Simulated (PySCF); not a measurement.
F$_{4}$Si, triplet, at the geometry of the source list (a higher spin typed on purpose: for a closed-shell molecule this is an excited state), with bond 3-2 at 2.2 times its length; PBE/STO-3G in PySCF.

Here is a job for PySCF.
```python
from pyscf import gto, scf, dft

mol = gto.M(
    atom='''
F     1.53530000   -0.16180000    0.26350000
Si    0.00000000   -0.00000000    0.00000000
F    -0.68244000    3.27052000   -0.84194000
F    -0.79490000   -0.38270000    1.29400000
F    -0.43020000   -0.94220000   -1.17480000
''',
    basis='sto-3g',
    spin=2,
    verbose=4,
)

mf = dft.UKS(mol)
mf.xc = 'pbe'
mf.kernel()
mo_i, mo_e, stable_i, stable_e = mf.stability(internal=True, external=False, return_status=True, nroots=6, tol=1e-6)
print('internally stable:', stable_i, ' externally stable:', stable_e)
if not stable_i:
    umf = mf.copy()
    umf.scf_summary = {}
    umf.kernel(umf.make_rdm1(mo_i, mf.mo_occ))
```

The log (banner, timings and long lists left out):

```
PySCF version 2.14.0

[INPUT] verbose = 4
[INPUT] num. atoms = 5
[INPUT] num. electrons = 50
[INPUT] charge = 0
[INPUT] spin (= nelec alpha-beta = 2S) = 2
[INPUT] symmetry False subgroup None
[INPUT] Mole.unit = angstrom
[INPUT] Symbol           X                Y                Z      unit          X                Y                Z       unit  Magmom
[INPUT]  1 F      1.535300000000  -0.161800000000   0.263500000000 AA    2.901296519045  -0.305757686955   0.497942833823 Bohr   0.0
[INPUT]  2 Si     0.000000000000   0.000000000000   0.000000000000 AA    0.000000000000   0.000000000000   0.000000000000 Bohr   0.0
[INPUT]  3 F     -0.682440000000   3.270520000000  -0.841940000000 AA   -1.289624696448   6.180387084913  -1.591036013316 Bohr   0.0
[INPUT]  4 F     -0.794900000000  -0.382700000000   1.294000000000 AA   -1.502143296417  -0.723198187871   2.445305605187 Bohr   0.0
[INPUT]  5 F     -0.430200000000  -0.942200000000  -1.174800000000 AA   -0.812960178788  -1.780499954565  -2.220050251139 Bohr   0.0

nuclear repulsion = 227.727344919301
number of shells = 17
number of NR pGTOs = 87
number of NR cGTOs = 29
basis = sto-3g
ecp = {}

******** <class 'pyscf.dft.uks.UKS'> ********
method = UKS
initial guess = minao
damping factor = 0
level_shift factor = 0
DIIS = <class 'pyscf.scf.diis.CDIIS'>
diis_start_cycle = 1
diis_space = 8
diis_damp = 0
SCF conv_tol = 1e-09
SCF conv_tol_grad = None
SCF max_cycles = 50
direct_scf = True
direct_scf_tol = 1e-13
number electrons alpha = 26  beta = 24
XC library pyscf.dft.libxc version 7.1.2
    S. Lehtola, C. Steigemann, M. J. T. Oliveira, and M. A. L. Marques,  SoftwareX 7, 1–5 (2018)
XC functionals = pbe
    J. P. Perdew, K. Burke, and M. Ernzerhof,  Phys. Rev. Lett. 77, 3865 (1996)
    J. P. Perdew, K. Burke, and M. Ernzerhof,  Phys. Rev. Lett. 78, 1396 (1997)
    J. P. Perdew, K. Burke, and M. Ernzerhof,  Phys. Rev. Lett. 77, 3865 (1996)
    J. P. Perdew, K. Burke, and M. Ernzerhof,  Phys. Rev. Lett. 78, 1396 (1997)
radial grids:
    Treutler-Ahlrichs [JCP 102, 346 (1995); DOI:10.1063/1.469408] (M4) radial grids

becke partition: Becke, JCP 88, 2547 (1988); DOI:10.1063/1.454033
pruning grids: <function nwchem_prune>
grids dens level: 3
symmetrized grids: False
atomic radii adjust function: <function treutler_atomic_radii_adjust>
small_rho_cutoff = 0
Set gradient conv threshold to 3.16228e-05
tot grids = 76232
init E= -679.29661683527

cycle= 1 E= -678.837370149531  delta_E= 0.459  |g|= 0.448  |ddm|= 2.14

cycle= 2 E= -677.955429490754  delta_E= 0.882  |g|= 0.825  |ddm|= 2.27

cycle= 3 E= -678.424094525318  delta_E= -0.469  |g|= 0.174  |ddm|= 2.36
cycle= 4 E= -679.012568022043  delta_E= -0.588  |g|= 0.058  |ddm|= 1.79

cycle= 5 E= -679.018143017199  delta_E= -0.00557  |g|= 0.0172  |ddm|= 0.184

cycle= 6 E= -679.018640668041  delta_E= -0.000498  |g|= 0.00446  |ddm|= 0.0714

cycle= 7 E= -679.018657140031  delta_E= -1.65e-05  |g|= 0.00105  |ddm|= 0.00935

cycle= 8 E= -679.018658894581  delta_E= -1.75e-06  |g|= 8.39e-05  |ddm|= 0.00464

cycle= 9 E= -679.018658901996  delta_E= -7.41e-09  |g|= 2.7e-05  |ddm|= 0.00031

cycle= 10 E= -679.018658903191  delta_E= -1.19e-09  |g|= 1.71e-05  |ddm|= 0.000147

cycle= 11 E= -679.018658904687  delta_E= -1.5e-09  |g|= 4.51e-06  |ddm|= 0.000201

cycle= 12 E= -679.018658906632  delta_E= -1.94e-09  |g|= 4.43e-06  |ddm|= 0.000309

cycle= 13 E= -679.018658913519  delta_E= -6.89e-09  |g|= 4.21e-06  |ddm|= 0.00113

cycle= 14 E= -679.018658959884  delta_E= -4.64e-08  |g|= 2.89e-06  |ddm|= 0.0103

cycle= 15 E= -679.018658964073  delta_E= -4.19e-09  |g|= 2.85e-06  |ddm|= 0.00136

cycle= 16 E= -679.018658965089  delta_E= -1.02e-09  |g|= 2.85e-06  |ddm|= 0.000255

cycle= 17 E= -679.018658965939  delta_E= -8.49e-10  |g|= 2.85e-06  |ddm|= 0.000212

Extra cycle  E= -679.018658966578  delta_E= -6.39e-10  |g|= 2.86e-06  |ddm|= 0.000159
converged SCF energy = -679.018658966578  <S^2> = 2.0005209  2S+1 = 3.0003472
uhf_internal: lowest eigs of H = [5.20572844e-05 1.03085377e-03 9.39149870e-02 1.05758337e-01
 1.05859527e-01 1.29860501e-01]
<class 'pyscf.dft.uks.UKS'> wavefunction is stable in the internal stability analysis
internally stable: True  externally stable: None
```
